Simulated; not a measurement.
**HCl2 (doublet): one geometry, many settings at distance Cl1–H2 along a hydrogen transfer = 1.682 Å**

What do other methods and options give for HCl2 (doublet) at this geometry, and how long do they take?

Method: the settings change from run to run; program: unnamed code, Gaussian basis.

9 further runs of the same task are left out: 1 for a mislabelled method, 8 that didn't finish.

### Step 1. What is computed

The geometry derives from fragments relaxed apart (PBE0/def2-TZVP) and kept rigid, so it is no stationary point. A hydrogen atom is moved between rigid fragments.

3 atoms, charge 0, spin multiplicity 2.

Atoms are counted from 1 here; the program's logs count them from 0.

No contacts short enough for the rule that draws bonds.

### Step 2. CASSCF(1,2)/cc-pVDZ

in.yaml reads:

```yaml
crystal:
  periodic: [false, false, false]
  atoms:
    - {symbol: Cl, position_ang: [0.000000, 0.000000, -1.672000]}
    - {symbol: H, position_ang: [0.000000, 0.000000, 0.010000]}
    - {symbol: Cl, position_ang: [0.000000, 0.000000, 1.662000]}
basis:
  gaussian: {orbitals: cc-pVDZ}
magnetization: {spin_polarized: false, initial_magnetization: 1}
correlation: {active_space: {window: {electrons: 1, orbitals: 2}}}
```

Run with:

```
> dft run in.yaml --threads 1 --pin off --events-out ev --progress --plain --max-ram 2393MiB
```

The log of the run:

```text
Functional definition: HF
  name "HF"
  cite "Fock, Z. Phys. 61, 126 (1930) doi:10.1007/BF01340294"
  parent pbe
  exchange = exact_x
  correlation = 0
438 factors; integrals over basis functions are off by at most 1.2e-3 eV
mean field evaluation 1: about -25020.0777 eV, gradient 1.0e1 eV
mean field evaluation 2: about -25020.0873 eV, gradient 1.0e1 eV
mean field evaluation 4: about -25020.6100 eV, gradient 1.0e0 eV
mean field evaluation 8: about -25020.6265 eV, gradient 2.3e-1 eV
mean field evaluation 16: about -25020.6364 eV, gradient 7.1e-6 eV
mean field evaluation 32: about -25020.1787 eV, gradient 9.8e0 eV
mean field evaluation 64: about -25020.6212 eV, gradient 2.4e-6 eV
mean field evaluation 96: about -25020.6976 eV, gradient 3.7e-1 eV
mean field evaluation 128: about -25020.6191 eV, gradient 3.7e-1 eV
mean field -25020.76725302 eV, -919.4962368635 hartree, gradient 1.0e-6 eV, S^2 0.750000; 11 other end points of the search recorded, 0 dependent functions left out
reference -25020.76725302 eV, -919.4962368635 hartree; 18, 17 occupied and 23, 24 virtual orbitals, 438 factors
state -25020.76725302 eV, -919.4962368635 hartree
Total energy: -25020.76725302 eV, -919.4962368635 hartree
```

Wall time 3.2 s (1 thread of Arm Neoverse V2, shared host).

From the report: 2 determinants; active occupations 1.00, 0.00. With so small a space the active step adds no correlation: the energy is the mean field's.

### Step 3. BCCD on ROHF/cc-pVDZ

Changes to in.yaml since step 2:

```diff
@@ -9,2 +9,2 @@
 magnetization: {spin_polarized: false, initial_magnetization: 1}
-correlation: {active_space: {window: {electrons: 1, orbitals: 2}}}
+correlation: {method: bccd, electrons: outside_noble_gas, diis_vectors: 1}
```

Same command.

The log of the run (excerpt; [...] marks lines left out):

```text
Functional definition: HF
  name "HF"
  cite "Fock, Z. Phys. 61, 126 (1930) doi:10.1007/BF01340294"
  parent pbe
[...]
438 factors; integrals over basis functions are off by at most 1.2e-3 eV
[...]
mean field -25020.76725302 eV, -919.4962368635 hartree, gradient 1.0e-6 eV, S^2 0.750000; 13 other end points of the search recorded, 0 dependent functions left out
[...]
determinant -25020.76725302 eV, -919.4962368635 hartree, with singles and doubles -25029.00639924 eV, -919.7990199023 hartree
determinant -25020.63642585 eV, -919.4914290536 hartree, with singles and doubles -25029.35254929 eV, -919.8117406818 hartree
determinant -25020.62124021 eV, -919.4908709913 hartree, with singles and doubles -25028.86826128 eV, -919.7939434259 hartree
determinant -25019.82474323 eV, -919.4616002672 hartree, with singles and doubles -25028.82591187 eV, -919.7923871136 hartree
[...]
determinant -25020.76725302 eV, -919.4962368635 hartree, with singles and doubles -25029.01650774 eV, -919.7993913829 hartree
determinant -25020.63642585 eV, -919.4914290536 hartree, with singles and doubles -25029.35227491 eV, -919.8117305988 hartree
determinant -25020.62124021 eV, -919.4908709913 hartree, with singles and doubles -25028.88875656 eV, -919.7946966135 hartree
determinant -25019.82474323 eV, -919.4616002672 hartree, with singles and doubles -25028.86388818 eV, -919.7937827174 hartree
10 core orbitals not correlated: weight in the atoms' cores, before any rotation towards them, 1.000 or more for the frozen orbitals, at most 0.000 for the correlated occupied ones
reference -25020.63642585 eV, -919.4914290536 hartree; 8, 7 occupied and 23, 24 virtual orbitals, 438 factors
second order -7.65688586 eV of doubles, -0.16731586 eV of singles
cycle   1  -8.73092468 eV  change   -1.5e-2 eV  update   1.3e-2
[...]
cycle  20  -8.72267372 eV  change    1.0e-6 eV  update   1.3e-5
Total energy: -25029.35909957 eV, -919.8119814003 hartree
```

Wall time 4.5 s (1 thread of Arm Neoverse V2, shared host).

From the report: correlation -8.7227 eV; largest double amplitude 0.11.

### Step 4. CCSD on UHF/6-31G*

in.yaml reads:

```yaml
crystal:
  periodic: [false, false, false]
  atoms:
    - {symbol: Cl, position_ang: [0.000000, 0.000000, -1.672000]}
    - {symbol: H, position_ang: [0.000000, 0.000000, 0.010000]}
    - {symbol: Cl, position_ang: [0.000000, 0.000000, 1.662000]}
basis:
  gaussian: {orbitals: "6-31G*"}
magnetization: {spin_polarized: true, initial_magnetization: 1}
correlation: {method: ccsd, electrons: all, diis_vectors: 1}
output: {forces: true}
```

Launched as before.

The log of the run (excerpt; [...] marks lines left out):

```text
Functional definition: HF
  name "HF"
  cite "Fock, Z. Phys. 61, 126 (1930) doi:10.1007/BF01340294"
  parent pbe
[...]
360 factors; integrals over basis functions are off by at most 7.1e-4 eV
[...]
mean field -25019.69703237 eV, -919.4569069797 hartree, gradient 3.0e-6 eV, S^2 0.877031; 8 other end points of the search recorded, 0 dependent functions left out
determinant -25019.69703237 eV, -919.4569069797 hartree, with singles and doubles -25027.86778821 eV, -919.7571767185 hartree
determinant -25019.36578852 eV, -919.4447339929 hartree, with singles and doubles -25027.45376230 eV, -919.7419615472 hartree
determinant -25018.39207720 eV, -919.4089507619 hartree, with singles and doubles -25027.25798446 eV, -919.7347668441 hartree
determinant -25018.00168290 eV, -919.3946040358 hartree, with singles and doubles -25026.94045875 eV, -919.7230979894 hartree
determinant -25019.69703237 eV, -919.4569069797 hartree, with singles and doubles -25027.86820203 eV, -919.7571919263 hartree
determinant -25019.36578852 eV, -919.4447339929 hartree, with singles and doubles -25027.46180119 eV, -919.7422569708 hartree
reference -25019.69703237 eV, -919.4569069797 hartree; 18, 17 occupied and 22, 23 virtual orbitals, 360 factors
second order -7.15095351 eV of doubles, -0.00000000 eV of singles
cycle   1  -8.17116324 eV  change    6.4e-6 eV  update   2.9e-6
[...]
cycle   5  -8.17115547 eV  change   -3.0e-7 eV  update   2.8e-7
[...]
Total energy: -25027.86818783 eV, -919.7571914045 hartree
Atom 0 at     0.000000     0.000000    -1.672000 Å, force     0.000000     0.000000     1.252333 eV/Å
Atom 1 at     0.000000     0.000000     0.010000 Å, force     0.000000     0.000000     0.394632 eV/Å
Atom 2 at     0.000000     0.000000     1.662000 Å, force     0.000000     0.000000    -1.646966 eV/Å
Dipole moment:     0.000000     0.000000    -0.026124 e Å
```

Run time: 13 s. Hardware: 1 thread of Arm Neoverse V2, shared host.

From the report: ⟨S²⟩ of the determinant 0.877 (pure doublet: 0.75); correlation -8.1712 eV; T1 0.014; largest double amplitude 0.12.

### Step 5. BCCD(T) on ROHF/cc-pVDZ

in.yaml reads:

```yaml
crystal:
  periodic: [false, false, false]
  atoms:
    - {symbol: Cl, position_ang: [0.000000, 0.000000, -1.672000]}
    - {symbol: H, position_ang: [0.000000, 0.000000, 0.010000]}
    - {symbol: Cl, position_ang: [0.000000, 0.000000, 1.662000]}
basis:
  gaussian: {orbitals: cc-pVDZ}
magnetization: {spin_polarized: false, initial_magnetization: 1}
correlation: {method: bccd_t, electrons: outside_noble_gas}
accuracy: high
scf: {lower_state_search: full}
output: {forces: true}
```

Launched as before.

The log of the run (excerpt; [...] marks lines left out):

```text
Functional definition: HF
  name "HF"
  cite "Fock, Z. Phys. 61, 126 (1930) doi:10.1007/BF01340294"
  parent pbe
[...]
799 factors; integrals over basis functions are off by at most 3.7e-9 eV
[...]
mean field -25020.76729256 eV, -919.4962383164 hartree, gradient 1.0e-8 eV, S^2 0.750000; 19 other end points of the search recorded, 0 dependent functions left out
[...]
determinant -25020.76729256 eV, -919.4962383164 hartree, with singles and doubles -25029.00649367 eV, -919.7990233724 hartree
determinant -25020.63647576 eV, -919.4914308876 hartree, with singles and doubles -25029.35265546 eV, -919.8117445834 hartree
determinant -25020.62127965 eV, -919.4908724407 hartree, with singles and doubles -25028.86835646 eV, -919.7939469235 hartree
determinant -25019.82478042 eV, -919.4616016339 hartree, with singles and doubles -25028.82600677 eV, -919.7923906012 hartree
[...]
10 core orbitals not correlated: weight in the atoms' cores, before any rotation towards them, 1.000 or more for the frozen orbitals, at most 0.000 for the correlated occupied ones
reference -25020.63647576 eV, -919.4914308876 hartree; 8, 7 occupied and 23, 24 virtual orbitals, 799 factors
second order -7.65693641 eV of doubles, -0.16731581 eV of singles
cycle   1  -8.73098078 eV  change   -1.5e-2 eV  update   1.3e-2
[...]
cycle  21  -8.72272536 eV  change  -7.9e-10 eV  update   1.5e-9
perturbative correction -0.16901488 eV, -0.0062111821 hartree
[...]
Total energy: -25029.52821599 eV, -919.8181963141 hartree
Atom 0 at     0.000000     0.000000    -1.672000 Å, force    -0.000000    -0.000000     1.606863 eV/Å
Atom 1 at     0.000000     0.000000     0.010000 Å, force     0.000000     0.000000     0.367950 eV/Å
Atom 2 at     0.000000     0.000000     1.662000 Å, force    -0.000000    -0.000000    -1.974813 eV/Å
Dipole moment:     0.000000     0.000000    -0.025816 e Å
```

It took 13 s on 1 thread of Arm Neoverse V2, shared host.

From the report: correlation -8.8917 eV; largest double amplitude 0.11.

### Step 6. The runs in one table


| level | correlated | functions | energy (eV) | from UCCSDT(Q) (meV) | time |
| --- | --- | --- | --- | --- | --- |
| CASSCF(1,2)/cc-pVDZ |  | 41 | -25020.7673 | 8799.7 | 3.2 s |
| BCCD on ROHF/cc-pVDZ | outside noble gas | 41 | -25029.3591 | 207.9 | 4.5 s |
| CCSD on UHF/6-31G* | all | 40 | -25027.8682 |  | 13 s |
| BCCD(T) on ROHF/cc-pVDZ | outside noble gas | 41 | -25029.5282 | 38.7 | 13 s |

### Step 7. Summary of results

```
quantity                       value
    runs                           4
quickest  CASSCF(1,2)/cc-pVDZ, 3.2 s
 slowest    CCSD on UHF/6-31G*, 13 s
```

Total energies in different bases, with other cores or another treatment of relativity can't be set against each other. CCSD on UHF/6-31G* took 4 times as long as CASSCF(1,2)/cc-pVDZ; the jobs differ in more than the method. Among the correlated runs with a miss given, it spans +39 to +208 meV. Hartree-Fock, CASSCF and CASCI lack dynamic correlation by design.
